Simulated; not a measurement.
# NH2O (doublet): trial inputs and their diagnosis at distance N1–O2 = 2.903 Å

2 inputs are run for NH2O (doublet) as typed; the log has to tell whether the result can be used and what must change.

Program: an electronic-structure code, Gaussian basis. Level of theory: the settings change from run to run. These are calculated values, not measurements.

## 1. The geometry

The geometry derives from a PBE0/def2-TZVP stationary point (not a proven minimum). One bond is set to the value named and the two fragments are kept rigid.

4 atoms, charge 0, spin multiplicity 2.

Atoms are counted from 1 here; the program's logs count them from 0.

Bond lengths: N1–H3 1.026 Å, O2–H4 0.964 Å.

## 2. Attempt 1

Input file in.yaml:

```yaml
crystal:
  periodic: [false, false, false]
  atoms:
    - {symbol: N, position_ang: [0.000000, -0.374856, 1.496843]}
    - {symbol: O, position_ang: [0.000000, 0.326234, -1.320227]}
    - {symbol: H, position_ang: [0.000000, 0.553379, 1.933831]}
    - {symbol: H, position_ang: [0.000000, -0.522664, -1.778062]}
basis:
  gaussian: {orbitals: cc-pVDZ}
magnetization: {spin_polarized: false, initial_magnetization: 1}
correlation: {active_space: {window: {electrons: 3, orbitals: 3}, states: [{multiplicity: 2, weights: [1, 1]}], root: 5}}
scf: {lower_state_search: off}
```

Started as:

```console
$ dft run in.yaml --threads 1 --pin off --events-out ev --progress --plain --max-ram 2393MiB
```

Log:

```text
Error: the active space averages no state 5, counted from zero
```

It took 0.03 s on 1 thread of Intel Xeon 6975P-C, shared host.

**Diagnosis.** The run was refused. The root asked for lies beyond the states averaged. To mend it, average more states or name a lower root.

## 3. Attempt 2

Input file in.yaml:

```yaml
crystal:
  periodic: [false, false, false]
  atoms:
    - {symbol: N, position_ang: [0.000000, -0.374856, 1.496843]}
    - {symbol: O, position_ang: [0.000000, 0.326234, -1.320227]}
    - {symbol: H, position_ang: [0.000000, 0.553379, 1.933831]}
    - {symbol: H, position_ang: [0.000000, -0.522664, -1.778062]}
basis:
  gaussian: {orbitals: cc-pVDZ}
magnetization: {spin_polarized: false, initial_magnetization: 1}
correlation: {active_space: {window: {electrons: 2, orbitals: 200}}}
scf: {lower_state_search: off}
```

Launched as before.

Log:

```text
Functional definition: HF
  name "HF"
  cite "Fock, Z. Phys. 61, 126 (1930) doi:10.1007/BF01340294"
  parent pbe
  exchange = exact_x
  correlation = 0
these checks for a lower state are left out or cut short: stability, starts, cluster_reference, orbital_swaps, neighbouring_geometries, increment
356 factors; integrals over basis functions are off by at most 1.4e-3 eV
mean field evaluation 1: about -3532.9970 eV, gradient 5.2e1 eV
mean field evaluation 2: about -3533.0171 eV, gradient 5.2e1 eV
mean field evaluation 4: about -3537.8082 eV, gradient 2.6e1 eV
mean field evaluation 8: about -3543.5763 eV, gradient 1.7e1 eV
mean field evaluation 16: about -3544.2999 eV, gradient 4.0e-2 eV
mean field -3544.29996037 eV, -130.2506211307 hartree, gradient 4.8e-6 eV, S^2 0.750000; 0 other end points of the search recorded, 0 dependent functions left out
reference -3544.29996037 eV, -130.2506211307 hartree; 9, 8 occupied and 29, 30 virtual orbitals, 356 factors
Error: 2 electrons in 200 orbitals form no window around the highest filled level of the reference
```

Wall time 0.09 s (1 thread of Intel Xeon 6975P-C, shared host).

Diagnosis: The run stopped with an error. The active window can't be built from these electrons and orbitals. To mend it, choose counts that fit the spin, the electrons and the basis.

## 4. How the runs ended

```
attempt                  level                ended                                                               cause    time
      1    CASSCF(3,3)/cc-pVDZ              refused                  the root asked for lies beyond the states averaged  0.03 s
      2  CASSCF(2,200)/cc-pVDZ  stopped by an error  the active window can't be built from these electrons and orbitals  0.09 s
```

1 refused, 1 stopped by an error.
